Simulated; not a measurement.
**BeBH (singlet): correlated methods under varied settings**

Aim: run BeBH (singlet) at one geometry under a spread of methods and options, and see what each costs and gives.

Computed with an electronic-structure code, Gaussian basis. Level: the settings change from run to run.

37 further runs of the same task are left out: 14 for a known fault of the program, 1 for a mislabelled method, 9 that didn't finish, 13 set aside as unsound or not needed.

**1. The system**

The geometry is a PBE0/def2-TZVP stationary point (not a proven minimum) of the parent state, kept for this charge and spin.

3 atoms, charge 0, spin multiplicity 1.

Atoms are counted from 1 here; the program's logs count them from 0.

Bond lengths: B1–Be2 1.813 Å, B1–H3 1.189 Å. Angles: Be2–B1–H3 180.0°.

**2. CCSD on RHF/def2-SVPD**

The input, in.yaml:

```yaml
crystal:
  periodic: [false, false, false]
  atoms:
    - {symbol: B, position_ang: [0.000000, 0.000000, 0.207806]}
    - {symbol: Be, position_ang: [0.000000, 0.000000, -1.605007]}
    - {symbol: H, position_ang: [0.000000, 0.000000, 1.397201]}
basis:
  gaussian: {orbitals: def2-SVPD}
magnetization: {spin_polarized: false}
correlation: {method: ccsd, electrons: outside_noble_gas, diis_vectors: 4}
accuracy: high
scf: {lower_state_search: full}
```

Run with:

```sh
$ dft run in.yaml --threads 1 --pin off --events-out ev --progress --plain --max-ram 2393MiB
```

Output:

```text
Functional definition: HF
  name "HF"
  cite "Fock, Z. Phys. 61, 126 (1930) doi:10.1007/BF01340294"
  parent pbe
  exchange = exact_x
  correlation = 0
789 factors; integrals over basis functions are off by at most 3.0e-9 eV
mean field evaluation 1: about -1076.8942 eV, gradient 1.2e1 eV
mean field evaluation 2: about -1076.8929 eV, gradient 1.2e1 eV
mean field evaluation 4: about -1077.7701 eV, gradient 9.3e-1 eV
mean field evaluation 8: about -1077.7838 eV, gradient 1.9e-3 eV
mean field evaluation 16: about -1077.7838 eV, gradient 6.5e-6 eV
mean field evaluation 32: about -1078.7525 eV, gradient 9.7e-2 eV
mean field evaluation 64: about -1076.8942 eV, gradient 1.2e1 eV
mean field evaluation 96: about -1077.7838 eV, gradient 2.6e-5 eV
mean field evaluation 128: about -1078.7001 eV, gradient 7.7e-1 eV
mean field evaluation 160: about -1078.7533 eV, gradient 2.8e-2 eV
mean field evaluation 192: about -1070.8846 eV, gradient 1.8e1 eV
mean field evaluation 224: about -1078.6944 eV, gradient 4.8e-1 eV
mean field evaluation 256: about -1077.7856 eV, gradient 3.3e-2 eV
mean field -1078.75296187 eV, -39.6434401437 hartree, gradient 7.5e-8 eV, S^2 0.000000; 13 other end points of the search recorded, 0 dependent functions left out; unrestricted orbitals would lower it
determinant -1078.75296187 eV, -39.6434401437 hartree, with singles and doubles -1082.89936227 eV, -39.7958175478 hartree
determinant -1078.68761331 eV, -39.6410386286 hartree, with singles and doubles -1082.29544189 eV, -39.7736238834 hartree
determinant -1077.78381337 eV, -39.6078245933 hartree, with singles and doubles -1081.50717129 eV, -39.7446554731 hartree
mean field evaluation 288: about -1079.8041 eV, gradient 1.7e-1 eV
mean field evaluation 320: about -1080.7521 eV, gradient 1.5e0 eV
mean field evaluation 352: about -1079.5186 eV, gradient 7.1e-1 eV
unrestricted determinant -1080.90147665 eV, -39.7223966057 hartree, S^2 1.0096
2 core orbitals not correlated: weight in the atoms' cores, before any rotation towards them, 1.000 or more for the frozen orbitals, at most 0.000 for the correlated occupied ones
reference -1078.75296187 eV, -39.6434401437 hartree; 3, 3 occupied and 35, 35 virtual orbitals, 789 factors
second order -2.88820040 eV of doubles, -0.00000000 eV of singles
cycle   1  -4.10655969 eV  change   -7.0e-2 eV  update   5.9e-2
cycle   2  -4.11955983 eV  change   -1.3e-2 eV  update   2.9e-2
cycle   3  -4.13719229 eV  change   -1.8e-2 eV  update   2.4e-2
cycle   4  -4.16688651 eV  change   -3.0e-2 eV  update   1.9e-2
cycle   5  -4.19251818 eV  change   -2.6e-2 eV  update   1.2e-2
cycle   6  -4.19653853 eV  change   -4.0e-3 eV  update   6.0e-3
cycle   7  -4.20203252 eV  change   -5.5e-3 eV  update   3.1e-3
cycle   8  -4.20377511 eV  change   -1.7e-3 eV  update   1.8e-3
cycle   9  -4.20576963 eV  change   -2.0e-3 eV  update   9.6e-4
cycle  10  -4.20678852 eV  change   -1.0e-3 eV  update   4.8e-4
cycle  11  -4.20711075 eV  change   -3.2e-4 eV  update   2.4e-4
cycle  12  -4.20722483 eV  change   -1.1e-4 eV  update   1.5e-4
cycle  13  -4.20728596 eV  change   -6.1e-5 eV  update   1.1e-4
cycle  14  -4.20726830 eV  change    1.8e-5 eV  update   7.3e-5
cycle  15  -4.20726281 eV  change    5.5e-6 eV  update   3.9e-5
cycle  16  -4.20726210 eV  change    7.2e-7 eV  update   2.8e-5
cycle  17  -4.20727398 eV  change   -1.2e-5 eV  update   2.2e-5
cycle  18  -4.20729267 eV  change   -1.9e-5 eV  update   1.7e-5
cycle  19  -4.20732172 eV  change   -2.9e-5 eV  update   1.3e-5
cycle  20  -4.20733115 eV  change   -9.4e-6 eV  update   6.4e-6
cycle  21  -4.20734266 eV  change   -1.2e-5 eV  update   4.4e-6
cycle  22  -4.20734207 eV  change    5.8e-7 eV  update   2.5e-6
cycle  23  -4.20734159 eV  change    4.8e-7 eV  update   2.0e-6
cycle  24  -4.20734423 eV  change   -2.6e-6 eV  update   1.4e-6
cycle  25  -4.20734426 eV  change   -3.7e-8 eV  update   6.8e-7
cycle  26  -4.20734473 eV  change   -4.6e-7 eV  update   3.9e-7
cycle  27  -4.20734518 eV  change   -4.6e-7 eV  update   2.6e-7
cycle  28  -4.20734535 eV  change   -1.6e-7 eV  update   2.0e-7
cycle  29  -4.20734537 eV  change   -2.8e-8 eV  update   2.6e-7
cycle  30  -4.20734368 eV  change    1.7e-6 eV  update   1.5e-6
cycle  31  -4.20734314 eV  change    5.4e-7 eV  update   8.4e-7
cycle  32  -4.20734212 eV  change    1.0e-6 eV  update   7.1e-7
cycle  33  -4.20734144 eV  change    6.9e-7 eV  update   4.8e-7
cycle  34  -4.20734057 eV  change    8.7e-7 eV  update   3.3e-7
cycle  35  -4.20734046 eV  change    1.1e-7 eV  update   1.4e-7
cycle  36  -4.20734045 eV  change    6.6e-9 eV  update   8.7e-8
cycle  37  -4.20734041 eV  change    4.4e-8 eV  update   5.2e-8
cycle  38  -4.20734039 eV  change    1.3e-8 eV  update   2.4e-8
cycle  39  -4.20734039 eV  change    1.8e-9 eV  update   1.0e-8
cycle  40  -4.20734039 eV  change   7.5e-10 eV  update   7.5e-9
cycle  41  -4.20734039 eV  change  -4.6e-10 eV  update   6.0e-9
cycle  42  -4.20734039 eV  change   6.4e-10 eV  update   5.0e-9
cycle  43  -4.20734039 eV  change    2.7e-9 eV  update   3.7e-9
cycle  44  -4.20734039 eV  change    3.5e-9 eV  update   2.5e-9
cycle  45  -4.20734038 eV  change    4.2e-9 eV  update   1.8e-9
cycle  46  -4.20734038 eV  change    1.4e-9 eV  update   1.0e-9
cycle  47  -4.20734038 eV  change    1.4e-9 eV  update  6.5e-10
cycle  48  -4.20734038 eV  change   1.8e-10 eV  update  3.5e-10
cycle  49  -4.20734038 eV  change   6.1e-11 eV  update  2.6e-10
WARN: the results are in doubt because among natural orbitals full CI differs from the method by -0.101 eV
Total energy: -1082.96030225 eV, -39.7980570508 hartree
In doubt: among natural orbitals full CI differs from the method by -0.101 eV
```

Run time: 4.2 s. Hardware: 1 thread of Intel Xeon at 2.70GHz, shared host.

From the report: correlation -4.2073 eV; T1 0.164; largest double amplitude 0.72. The program marks this result as in doubt; its last lines say why.

**3. CCSD on RHF/cc-pVTZ**

The input, in.yaml:

```yaml
crystal:
  periodic: [false, false, false]
  atoms:
    - {symbol: B, position_ang: [0.000000, 0.000000, 0.207806]}
    - {symbol: Be, position_ang: [0.000000, 0.000000, -1.605007]}
    - {symbol: H, position_ang: [0.000000, 0.000000, 1.397201]}
basis:
  gaussian: {orbitals: cc-pVTZ, fitting: {mean_field: def2-universal-jkfit}}
magnetization: {spin_polarized: false}
correlation: {method: ccsd, electrons: outside_noble_gas}
```

The command is unchanged.

Output:

```text
Functional definition: HF
  name "HF"
  cite "Fock, Z. Phys. 61, 126 (1930) doi:10.1007/BF01340294"
  parent pbe
  exchange = exact_x
  correlation = 0
144 factors; integrals over basis functions are off by at most 9.6e-1 eV
mean field evaluation 1: about -1078.2975 eV, gradient 1.2e1 eV
mean field evaluation 2: about -1079.0615 eV, gradient 3.3e0 eV
mean field evaluation 4: about -1079.1614 eV, gradient 2.5e-1 eV
mean field evaluation 8: about -1079.3727 eV, gradient 2.3e0 eV
mean field evaluation 16: about -1079.8284 eV, gradient 4.1e0 eV
mean field evaluation 32: about -1079.1627 eV, gradient 1.1e-6 eV
mean field evaluation 64: about -1079.9742 eV, gradient 2.7e-1 eV
mean field evaluation 96: about -1079.8073 eV, gradient 2.0e-2 eV
mean field evaluation 128: about -1071.6957 eV, gradient 1.1e1 eV
mean field -1079.97937440 eV, -39.6885099728 hartree, gradient 5.5e-7 eV, S^2 0.000000; 12 other end points of the search recorded, 0 dependent functions left out; unrestricted orbitals would lower it
mean field evaluation 160: about -1081.6920 eV, gradient 2.9e0 eV
determinant -1079.97937440 eV, -39.6885099728 hartree, with singles and doubles -1084.76785768 eV, -39.8644834878 hartree
determinant -1079.80726027 eV, -39.6821848954 hartree, with singles and doubles -1084.13351729 eV, -39.8411719084 hartree
determinant -1079.16267388 eV, -39.6584967824 hartree, with singles and doubles -1083.33558191 eV, -39.8118483239 hartree
unrestricted determinant -1082.14618897 eV, -39.7681389397 hartree, S^2 1.0108
2 core orbitals not correlated: weight in the atoms' cores, before any rotation towards them, 1.000 or more for the frozen orbitals, at most 0.000 for the correlated occupied ones
reference -1079.97937440 eV, -39.6885099728 hartree; 3, 3 occupied and 69, 69 virtual orbitals, 144 factors
second order -3.50861067 eV of doubles, -0.00000000 eV of singles
cycle   1  -4.64536618 eV  change   -1.8e-1 eV  update   4.7e-2
cycle   2  -4.67057955 eV  change   -2.5e-2 eV  update   1.7e-2
cycle   3  -4.67494546 eV  change   -4.4e-3 eV  update   1.2e-2
cycle   4  -4.68577216 eV  change   -1.1e-2 eV  update   9.2e-3
cycle   5  -4.69723753 eV  change   -1.1e-2 eV  update   7.4e-3
cycle   6  -4.70552214 eV  change   -8.3e-3 eV  update   4.2e-3
cycle   7  -4.70923010 eV  change   -3.7e-3 eV  update   1.8e-3
cycle   8  -4.70943466 eV  change   -2.0e-4 eV  update   6.7e-4
cycle   9  -4.70968197 eV  change   -2.5e-4 eV  update   4.0e-4
cycle  10  -4.70956631 eV  change    1.2e-4 eV  update   2.4e-4
cycle  11  -4.70962817 eV  change   -6.2e-5 eV  update   1.2e-4
cycle  12  -4.70966334 eV  change   -3.5e-5 eV  update   6.0e-5
cycle  13  -4.70971594 eV  change   -5.3e-5 eV  update   3.0e-5
cycle  14  -4.70973103 eV  change   -1.5e-5 eV  update   1.6e-5
cycle  15  -4.70974376 eV  change   -1.3e-5 eV  update   7.4e-6
cycle  16  -4.70974936 eV  change   -5.6e-6 eV  update   3.6e-6
cycle  17  -4.70975077 eV  change   -1.4e-6 eV  update   1.6e-6
WARN: the results are in doubt because among natural orbitals full CI differs from the method by -0.112 eV
Total energy: -1084.68912517 eV, -39.8615901214 hartree
In doubt: among natural orbitals full CI differs from the method by -0.112 eV
```

It took 2.6 s on 1 thread of Intel Xeon at 2.70GHz, shared host.

From the report: correlation -4.7098 eV; T1 0.069; largest double amplitude 0.57. Mind the lines of doubt at the end of the log.

**4. CCSD on UHF/6-31G**

The input, in.yaml:

```yaml
crystal:
  periodic: [false, false, false]
  atoms:
    - {symbol: B, position_ang: [0.000000, 0.000000, 0.207806]}
    - {symbol: Be, position_ang: [0.000000, 0.000000, -1.605007]}
    - {symbol: H, position_ang: [0.000000, 0.000000, 1.397201]}
basis:
  gaussian: {orbitals: 6-31G}
magnetization: {spin_polarized: true, initial_magnetization: 0}
correlation: {method: ccsd, electrons: valence}
accuracy: high
scf: {lower_state_search: off}
```

Same command.

Output:

```text
Functional definition: HF
  name "HF"
  cite "Fock, Z. Phys. 61, 126 (1930) doi:10.1007/BF01340294"
  parent pbe
  exchange = exact_x
  correlation = 0
these checks for a lower state are left out or cut short: stability, starts, cluster_reference, orbital_swaps, neighbouring_geometries, increment
463 factors; integrals over basis functions are off by at most 4.1e-9 eV
mean field evaluation 1: about -1077.4001 eV, gradient 8.4e0 eV
mean field evaluation 2: about -1077.3940 eV, gradient 8.4e0 eV
mean field evaluation 4: about -1078.1569 eV, gradient 5.4e-1 eV
mean field evaluation 8: about -1078.1637 eV, gradient 7.2e-4 eV
mean field evaluation 16: about -1078.1637 eV, gradient 1.5e-6 eV
mean field -1078.16366635 eV, -39.6217839326 hartree, gradient 1.1e-8 eV, S^2 0.000000; 0 other end points of the search recorded, 0 dependent functions left out
1 core orbitals not correlated: weight in the atoms' cores, before any rotation towards them, 1.000 or more for the frozen orbitals, at most 0.000 for the correlated occupied ones
reference -1078.16366635 eV, -39.6217839326 hartree; 4, 4 occupied and 15, 15 virtual orbitals, 463 factors
second order -1.67189247 eV of doubles, -0.00000000 eV of singles
cycle   1  -2.24683581 eV  change   -5.7e-1 eV  update   1.1e-1
cycle   2  -2.71860342 eV  change   -4.7e-1 eV  update   8.3e-2
cycle   3  -2.85672968 eV  change   -1.4e-1 eV  update   6.0e-2
cycle   4  -2.91619138 eV  change   -5.9e-2 eV  update   5.4e-2
cycle   5  -3.17546590 eV  change   -2.6e-1 eV  update   4.7e-2
cycle   6  -3.12491286 eV  change    5.1e-2 eV  update   2.3e-2
cycle   7  -3.33101402 eV  change   -2.1e-1 eV  update   2.6e-2
cycle   8  -3.28632997 eV  change    4.5e-2 eV  update   1.7e-2
cycle   9  -3.27661495 eV  change    9.7e-3 eV  update   2.3e-3
cycle  10  -3.28413907 eV  change   -7.5e-3 eV  update   1.7e-3
cycle  11  -3.28237340 eV  change    1.8e-3 eV  update   3.9e-4
cycle  12  -3.28274682 eV  change   -3.7e-4 eV  update   1.9e-4
cycle  13  -3.28316758 eV  change   -4.2e-4 eV  update   1.1e-4
cycle  14  -3.28313566 eV  change    3.2e-5 eV  update   1.3e-5
cycle  15  -3.28314108 eV  change   -5.4e-6 eV  update   7.7e-6
cycle  16  -3.28314482 eV  change   -3.7e-6 eV  update   1.9e-6
cycle  17  -3.28314652 eV  change   -1.7e-6 eV  update   8.4e-7
cycle  18  -3.28314549 eV  change    1.0e-6 eV  update   4.2e-7
cycle  19  -3.28314618 eV  change   -6.9e-7 eV  update   2.7e-7
cycle  20  -3.28314607 eV  change    1.1e-7 eV  update   3.0e-7
cycle  21  -3.28314591 eV  change    1.6e-7 eV  update   4.4e-7
cycle  22  -3.28314554 eV  change    3.7e-7 eV  update   2.6e-7
cycle  23  -3.28314555 eV  change   -3.3e-9 eV  update   1.7e-7
cycle  24  -3.28314553 eV  change    1.5e-8 eV  update   9.2e-8
cycle  25  -3.28314555 eV  change   -1.9e-8 eV  update   5.4e-8
cycle  26  -3.28314553 eV  change    1.7e-8 eV  update   4.5e-8
cycle  27  -3.28314553 eV  change   7.6e-10 eV  update   4.3e-8
cycle  28  -3.28314556 eV  change   -2.1e-8 eV  update   3.9e-8
cycle  29  -3.28314558 eV  change   -2.4e-8 eV  update   3.6e-8
cycle  30  -3.28314560 eV  change   -2.1e-8 eV  update   3.4e-8
cycle  31  -3.28314559 eV  change    1.1e-8 eV  update   3.0e-8
cycle  32  -3.28314556 eV  change    2.6e-8 eV  update   1.5e-8
cycle  33  -3.28314554 eV  change    1.8e-8 eV  update   6.7e-9
cycle  34  -3.28314553 eV  change    9.9e-9 eV  update   3.6e-9
cycle  35  -3.28314553 eV  change   1.3e-10 eV  update   1.4e-9
cycle  36  -3.28314553 eV  change   1.3e-10 eV  update  8.7e-10
cycle  37  -3.28314553 eV  change  -5.9e-10 eV  update  6.0e-10
cycle  38  -3.28314553 eV  change  -1.5e-10 eV  update  4.8e-10
cycle  39  -3.28314554 eV  change  -1.7e-10 eV  update  4.5e-10
WARN: these amplitudes may be one of several solutions (largest doubles amplitude 0.53, level shift 0.00 eV)
Total energy: -1081.44681188 eV, -39.7424373056 hartree
Checks for a lower state left out: stability, starts, cluster_reference, orbital_swaps, neighbouring_geometries, increment
```

Run time: 0.7 s. Hardware: 1 thread of Intel Xeon at 2.70GHz, shared host.

From the report: ⟨S²⟩ of the determinant 0.000 (pure singlet: 0.00); correlation -3.2831 eV; T1 0.032; largest double amplitude 0.53. The report flags that the cluster equations may have other roots.

**5. HF/def2-mTZVP**

The input, in.yaml:

```yaml
crystal:
  periodic: [false, false, false]
  atoms:
    - {symbol: B, position_ang: [0.000000, 0.000000, 0.207806]}
    - {symbol: Be, position_ang: [0.000000, 0.000000, -1.605007]}
    - {symbol: H, position_ang: [0.000000, 0.000000, 1.397201]}
basis:
  gaussian: {orbitals: def2-mTZVP}
magnetization: {spin_polarized: false}
hamiltonian: {xc: hf}
output: {orbitals: {seedname: orbitals}}
```

The command is unchanged.

Output:

```text
Functional definition: HF
  name "HF"
  cite "Fock, Z. Phys. 61, 126 (1930) doi:10.1007/BF01340294"
  parent pbe
  exchange = exact_x
  correlation = 0
356 factors; integrals over basis functions are off by at most 1.1e-3 eV
mean field evaluation 1: about -1078.0975 eV, gradient 1.1e1 eV
mean field evaluation 2: about -1078.0908 eV, gradient 1.1e1 eV
mean field evaluation 4: about -1078.9186 eV, gradient 9.7e-1 eV
mean field evaluation 8: about -1078.9336 eV, gradient 2.1e-3 eV
mean field evaluation 16: about -1079.7505 eV, gradient 4.6e-1 eV
mean field evaluation 32: about -1078.9336 eV, gradient 1.9e-5 eV
mean field evaluation 64: about -1079.7440 eV, gradient 1.9e-1 eV
mean field evaluation 96: about -1078.9400 eV, gradient 2.5e-1 eV
mean field -1079.74428113 eV, -39.6798704546 hartree, gradient 1.8e-5 eV, S^2 0.000000; 9 other end points of the search recorded, 0 dependent functions left out
reference -1079.74428113 eV, -39.6798704546 hartree; 5, 5 occupied and 28, 28 virtual orbitals, 356 factors
Total energy: -1079.74428113 eV, -39.6798704546 hartree
```

Wall time 0.58 s (1 thread of Intel Xeon at 2.70GHz, shared host).

**6. HF/def2-mTZVP**

in.yaml: that of step 5 with these lines changed.

```diff
@@ -10,2 +10,3 @@
 hamiltonian: {xc: hf}
+scf: {lower_state_search: off}
 output: {orbitals: {seedname: orbitals}}
```

Same command.

Output:

```text
Functional definition: HF
  name "HF"
  cite "Fock, Z. Phys. 61, 126 (1930) doi:10.1007/BF01340294"
  parent pbe
  exchange = exact_x
  correlation = 0
these checks for a lower state are left out or cut short: stability, starts, cluster_reference, orbital_swaps, neighbouring_geometries, increment
356 factors; integrals over basis functions are off by at most 1.1e-3 eV
mean field evaluation 1: about -1078.0975 eV, gradient 1.1e1 eV
mean field evaluation 2: about -1078.0908 eV, gradient 1.1e1 eV
mean field evaluation 4: about -1078.9186 eV, gradient 9.7e-1 eV
mean field evaluation 8: about -1078.9336 eV, gradient 2.1e-3 eV
mean field evaluation 16: about -1078.9336 eV, gradient 4.6e-5 eV
mean field -1078.93355338 eV, -39.6500767592 hartree, gradient 1.3e-6 eV, S^2 0.000000; 0 other end points of the search recorded, 0 dependent functions left out
reference -1078.93355338 eV, -39.6500767592 hartree; 5, 5 occupied and 28, 28 virtual orbitals, 356 factors
Total energy: -1078.93355338 eV, -39.6500767592 hartree
Checks for a lower state left out: stability, starts, cluster_reference, orbital_swaps, neighbouring_geometries, increment
```

Wall time 0.21 s (1 thread of Intel Xeon at 2.70GHz, shared host).

**7. CISD/cc-pVTZ**

The input, in.yaml:

```yaml
crystal:
  periodic: [false, false, false]
  atoms:
    - {symbol: B, position_ang: [0.000000, 0.000000, 0.207806]}
    - {symbol: Be, position_ang: [0.000000, 0.000000, -1.605007]}
    - {symbol: H, position_ang: [0.000000, 0.000000, 1.397201]}
basis:
  gaussian: {orbitals: cc-pVTZ, point_charges: [{charge: 0.50, position_ang: [4.998, -0.856, -0.900]}]}
correlation: {active_space: {ras: {orbitals: [3, 0, 69], electrons: 6, max_holes: 2, max_particles: 2}, fixed_orbitals: true}}
```

The command is unchanged.

Output:

```text
Functional definition: HF
  name "HF"
  cite "Fock, Z. Phys. 61, 126 (1930) doi:10.1007/BF01340294"
  parent pbe
  exchange = exact_x
  correlation = 0
429 factors; integrals over basis functions are off by at most 1.4e-3 eV
mean field evaluation 1: about -1078.3778 eV, gradient 1.2e1 eV
mean field evaluation 2: about -1078.3767 eV, gradient 1.2e1 eV
mean field evaluation 4: about -1079.4553 eV, gradient 2.1e0 eV
mean field evaluation 8: about -1080.1742 eV, gradient 7.4e-1 eV
mean field evaluation 16: about -1080.1983 eV, gradient 2.4e-5 eV
mean field evaluation 32: about -1079.9263 eV, gradient 4.6e0 eV
mean field evaluation 64: about -1080.1978 eV, gradient 2.6e-1 eV
mean field -1080.19831745 eV, -39.6965559814 hartree, gradient 4.5e-6 eV, S^2 0.000000; 8 other end points of the search recorded, 0 dependent functions left out
reference -1080.19831745 eV, -39.6965559814 hartree; 5, 5 occupied and 69, 69 virtual orbitals, 429 factors
state -1084.30339250 eV, -39.8474147070 hartree
Total energy: -1084.30339250 eV, -39.8474147070 hartree
```

Run time: 9.5 s. Hardware: 1 thread of Intel Xeon at 2.70GHz, shared host; peak memory 0.31 GiB.

From the report: 57,340 determinants.

(Continued in part 2 of 2.)
